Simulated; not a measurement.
In plane-wave PAW LDA, CuI in the zinc blende structure (F-43m) relaxes to a = 5.861 Å. Cu has 4 nearest neighbours from 2.54 Å (tetrahedral); I has 4 nearest neighbours from 2.54 Å (tetrahedral). Its formation energy from the elements is -0.11 eV/atom, with no fitted shifts.

It is gapped at this level: 1.23 eV (direct). The valence maximum lies at Γ and the conduction minimum at Γ. The electron mass is 0.14 mₑ (isotropic).

An equation-of-state fit gives a bulk modulus of 56.7 GPa. The relaxed-ion elastic constants in GPa are C11 = 71.1, C12 = 49.5, C44 = 26.9. The elastic constants imply a Debye temperature near 197 K. Perturbation theory gives ε∞ = 6.82. Letting the ions move raises it to ε0 = 7.70. Born charges are Cu +0.96, I -0.96 e. The phonon dispersion is stable (no imaginary branch). Without the LO–TO term the highest mode at Γ lies at 155 cm⁻¹.

Measured, for comparison: gap (eV) 3.12 [temperature not stated; as given in arXiv:2211.14644] against 1.23 (no spin–orbit coupling); a (Å) 6.053 [temperature not stated; as given in arXiv:2305.18931] against 5.861; B₀ (GPa) 36.6 [temperature not stated; as given in Abhijith M. Gopakumar, M. K. Gupta, R. Mittal et al., Physical Chemistry Chemical Physics (2017), arXiv:1612.07068] against 56.7. The calculation is for a static lattice.

The cell was relaxed with LDA under the symmetry of its start. The run is not spin-polarised. The references are the lowest solids computed at this level, not always the standard phases. Spin–orbit coupling is left out wherever it is not named.

Potentials: the earlier of the program's two PAW sets. The files were generated under PBE; for other functionals the program regenerates the frozen cores, and for LDA and PBEsol the local potential too.
